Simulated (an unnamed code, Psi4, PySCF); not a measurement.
Molecule: CHO, net charge 0, doublet state. SMILES: [CH]=O
Geometry: optimised at B3LYP-D3(BJ)/def2-TZVP (unnamed code).

wB97X-D/6-31G* beside other levels, property by property. Set-up: six Cartesian d functions in 6-31G* and its kin unless marked 5d; no spin-orbit coupling; non-relativistic; frozen cores in correlated levels; atomisation electronic, to ground-state atoms; UHF or UKS for open shells; each state is the SCF solution reached for its charge and spin; no dispersion term unless named. Basis-set limits of correlation are two-point, X^-3; Hartree-Fock from the larger set. Ab initio and DFT rows: single points at B3LYP-D3(BJ) geometries (unnamed code), with unscaled harmonic terms from B3LYP/6-31G* at its own minima, enthalpies of formation by atomisation with measured atoms. A UHF reference is markedly spin-contaminated in at least one set, which strains HF and MP2.

Measured values: CCCBDB table in ASE; G2/97 table in ASE (Curtiss et al.); they hold spin-orbit and core effects, anharmonicity. Coupled cluster (unnamed code) is a level with limits of its own, used here on species with T1 under 0.025 (0.045 for open shells) and stable references: CCSD(T)/CBS(aug-cc-pVTZ,aug-cc-pVQZ).

```csv
property,wB97X-D/6-31G* (Psi4),B3LYP/STO-3G (unnamed code),M06-2X/6-31G* (5d) (PySCF),MP2/6-31G* (unnamed code),to compare with
atomisation energy (kcal/mol),277.1,281.2,276.3,264.3,278.1 coupled cluster
enthalpy of formation at 298 K (kcal/mol),11.8,7.7,12.6,24.6,10.0 measured
vertical ionisation energy to the singlet (eV),9.49,7.89,9.42,8.54,9.31 measured
```

As the rows show:
- atomisation energy: wB97X-D/6-31G* lies 1.0 kcal/mol below coupled cluster.
- enthalpy of formation at 298 K: wB97X-D/6-31G* lies 1.8 kcal/mol above the measured value.
- vertical ionisation energy to the singlet: wB97X-D/6-31G* lies 0.18 eV above the measured value.

The properties are those with a value to compare with, at most eight drawn at random. No case is left out for the size of its miss. Left out are saddle points of the reference geometry, anions that the best level run finds unbound, excited spin states, species near biochemistry, cases with under five habitual levels, runs that failed or whose electronic state is in doubt, and table entries that another table contradicts.
